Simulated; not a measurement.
In r²SCAN (plane waves, PAW), CdTe in the zinc blende structure (F-43m) relaxes to a = 6.558 Å. Te has 4 nearest neighbours from 2.84 Å (tetrahedral); Cd has 4 nearest neighbours from 2.84 Å (tetrahedral). Its formation energy from the elements is -0.57 eV/atom, with no fitted shifts.

The Kohn–Sham gap is 1.16 eV (direct). The valence maximum lies at Γ and the conduction minimum at Γ. The screened hybrid HSE06 puts the gap at 1.51 eV. Gap from r²SCAN with spin–orbit coupling: 0.90 eV. The electron mass is 0.090 mₑ (isotropic).

The bulk modulus is 40.3 GPa. The relaxed-ion elastic constants in GPa are C11 = 51.6, C12 = 34.7, C44 = 19.9. The elastic constants imply a Debye temperature near 161 K. Without the LO–TO term the highest mode at Γ lies at 136 cm^-1. Bader charges are Te -0.62, Cd +0.62 e.

Measured, for comparison: gap (eV) 1.63 [direct; static lattice; as given in Anna Miglio, Véronique Brousseau-Couture, Emile Godbout et al., npj Computational Materials (2020), arXiv:2011.12765] against 1.16 (0.90 with spin–orbit coupling); HSE06 1.51; a (Å) 6.480 [room temperature; as given in M J Lucero, T M Henderson, G E Scuseria, Journal of Physics Condensed Matter (2012), arXiv:1111.4515] against 6.558; B₀ (GPa) 43.7 [room temperature; as given in arXiv:2303.01780] against 40.3. The calculation is for a static lattice.

The r²SCAN relaxation kept the symmetry of its start; of distortions, only those at the zone centre were tested. The references are the lowest solids computed at this level, not always the standard phases. Scalar-relativistic: spin–orbit coupling is off unless named, which matters more the heavier the elements.

Potentials: the later of the program's two PAW sets.
